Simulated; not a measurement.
In plane-wave PAW PBE, Li$_{2}$O in the anti-fluorite structure (Fm-3m) relaxes to a = 4.626 Å. Li has 4 nearest neighbours from 2.00 Å (tetrahedral); O has 8 nearest neighbours from 2.00 Å (cubic). Its formation energy from the elements is -1.83 eV/atom, with no fitted shifts.

It is gapped at this level: 4.98 eV (indirect). The valence maximum lies at Γ and the conduction minimum at X (3 equivalent valleys).

Measured, for comparison: gap (eV) 8.00 [temperature not stated; as given in arXiv:1807.05623] against 4.98; a (Å) 4.573 [0 K or low temperature; as given in Alok Shukla, Michael Dolg, Peter Fulde et al., The Journal of Chemical Physics (1998), arXiv:cond-mat/9803380] against 4.626. The calculation is for a static lattice.

The PBE relaxation kept the symmetry of its start. The references are the lowest solids computed at this level, not always the standard phases (solids in place of the gases).

Potentials: the later of the program's two PAW sets.
